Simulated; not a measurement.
**CuCl, first-principles data**

CuCl:
```yaml
crystal:
  lattice:
    - [0.00000, 2.64496, 2.64496]
    - [2.64496, 0.00000, 2.64496]
    - [2.64496, 2.64496, 0.00000]
  atoms:
    - { symbol: Cu, position: [0.00000, 0.00000, 0.00000] }
    - { symbol: Cl, position: [0.75000, 0.75000, 0.75000] }
```

Space group F-43m (No. 216), zinc blende; conventional cell a = b = c = 5.290 Å, α = β = γ = 90.00°.

Method: plane-wave PAW PBEsol. Geometry: relaxed at this level of theory. Other levels are named where they apply.

Cell and energy:

```yaml
volume_per_atom: 18.50 Å³
density: 4.44 g/cm³
Formation energy from the elements (no fitted shifts): -0.37 eV/atom
```

Electronic structure:

```yaml
band_gap: 0.55 eV (direct)
valence_band_maximum: at Γ
conduction_band_minimum: at Γ
electron_effective_mass: 0.20 mₑ (isotropic)
Hole effective mass, band 1 of 3 at the edge: 1.3 along [100], 5.8 along [110], 2.7 along [111] (mₑ)
Hole effective mass, band 2 of 3 at the edge: 1.3 along [100], 1.3 along [110], 2.7 along [111] (mₑ)
Hole effective mass, band 3 of 3 at the edge: 0.34 along [100], 0.28 along [110], 0.27 along [111] (mₑ)
HSE06 gap on the PBEsol cell: 2.45 eV
```

Mechanics:

```yaml
Bulk modulus (Birch–Murnaghan fit): 62.9 GPa
Pressure derivative B′: 5.1
Elastic constants (relaxed ions, GPa): C11 = 71.3, C12 = 58.7, C44 = 15.9
mechanical_stability: stable (all eigenvalues of C positive)
hill_bulk_and_shear_moduli: 62.9 and 11.0 GPa
Young's modulus: 31.1 GPa
Poisson's ratio: 0.42
debye_temperature_from_the_elastic_constants: 201 K
Piezoelectric stress constants (proper, relaxed ions, C/m²): e14 = e25 = e36 = -0.43
```

Dielectric response:

```yaml
Electronic dielectric constant ε∞ (DFPT): 5.58
Static dielectric constant ε0 (ions relaxed, cell fixed): 7.87
Born charges (a third of the trace): Cu +1.05, Cl -1.05 e
Largest static χ(2) component: 250 pm/V
```

Phonons:

```yaml
Highest zone-centre frequency (without LO–TO term): 5.05 THz
zone_centre_stability: no imaginary mode at Γ
dynamical_stability_on_the_path: stable (no imaginary branch)
zero_point_energy: 27.1 meV/atom
Vibrational entropy at 300 K: 41.2 J/(K·mol of atoms)
```

Measured values beside these (the calculation is for a static lattice, so differences also hold thermal and zero-point effects unless the basis says static lattice):

| quantity | measured | PBEsol | basis and source |
|---|---|---|---|
| gap (eV) | 3.39 | 0.55; HSE06 2.45 | 0 K or low temperature; 2 K; as given in arXiv:1206.3780 |
| a (Å) | 5.409 | 5.290 | 0 K or low temperature; extrapolated to low temperature; as given in arXiv:1206.3780 |
| B₀ (GPa) | 38.1 | 62.9 | temperature not stated; as given in Abhijith M. Gopakumar, M. K. Gupta, R. Mittal et al., Physical Chemistry Chemical Physics (2017), arXiv:1612.07068 |
| ε∞ | 3.61 | 5.58 | room temperature; as given in Albert Feldman, Deane Horowitz, Journal of the Optical Society of America (1969), doi:10.1364/josa.59.001406 |
| ΔH_f (eV/atom) | -0.71 | -0.37 | room temperature; 298 K; as given in CRC Handbook of Chemistry and Physics, Standard Thermodynamic Properties of Chemical Substances |

Symmetry was held in the PBEsol relaxation. No spin polarisation was allowed. Signs of piezoelectric constants follow the polarity of the cell as given. The references are the lowest solids computed at this level, not always the standard phases (solids in place of the gases).

Potentials: the earlier of the program's two PAW sets. The files were generated under PBE; for other functionals the program regenerates the frozen cores, and for LDA and PBEsol the local potential too.
